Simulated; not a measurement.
We consider rock-salt SnTe (cubic form, which distorts at low temperature), described by RPBE (plane waves, PAW).

Numerical settings: plane-wave cutoff 520 eV, 10×10×10 k mesh, Fermi–Dirac smearing 0.01 eV, scalar-relativistic PAW data made under PBE.

Properties against volume:

```
V (Å³/atom)  P (GPa)  direct gap at Γ (eV)  smallest gap on the k mesh (eV)
-----------  -------  --------------------  -------------------------------
32.088          2.48                 5.415                            0.006
32.771          1.55                 5.313                            0.068
33.454          0.70                 5.212                            0.126
34.137         -0.06                 5.115                            0.182
34.819         -0.74                 5.020                            0.233
35.502         -1.35                 4.927                            0.282
36.185         -1.90                 4.836                            0.328
```

The fundamental gap (0.18 eV at the equilibrium volume, with added k points) lies elsewhere than Γ–Γ.

Measured, for comparison: band gap 0.3 eV (4 K, zero-point motion not removed, bulk gap, ARPES or transport; rounded; as tabulated in Ando (2013), arXiv:1304.5693).

Note: symmetry holds this phase in the static calculation, where it need not be a minimum.

Spin–orbit coupling is not included; it can close the smallest gap of 0.18 eV.
